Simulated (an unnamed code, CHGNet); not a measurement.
# Formation enthalpy of wurtzite CdS: levels of theory against measurement

Reference value: -0.78 eV/atom (measured, 298 K, not corrected to a static lattice, our sources range from -0.839 to -0.774; as tabulated in Zhang et al. (2018), doi:10.1038/s41524-018-0065-z).

Put these levels in order of the formation enthalpy that they give for wurtzite CdS, smallest first: CHGNet-r²SCAN, PBE-D3(BJ) (unnamed code), r²SCAN-D4 (unnamed code).

r²SCAN-D4 (-0.808 eV/atom), CHGNet-r²SCAN (-0.772 eV/atom), PBE-D3(BJ) (-0.641 eV/atom)

Differences against the reference: CHGNet-r²SCAN +0.008 eV/atom, PBE-D3(BJ) +0.139 eV/atom, r²SCAN-D4 -0.028 eV/atom.

The reference isn't brought to a static lattice, while the calculations are for one, so the differences are not the levels' errors alone.  Each level is taken at its own relaxed cell. The unnamed code's density-functional and Hartree–Fock values are scalar-relativistic unless marked +SOC, with PAW data made under PBE.

Machine-learned potentials (CHGNet-r²SCAN) are trained on DFT data: a solid inside that data is no test of them.

Differences are worked out from the printed values.
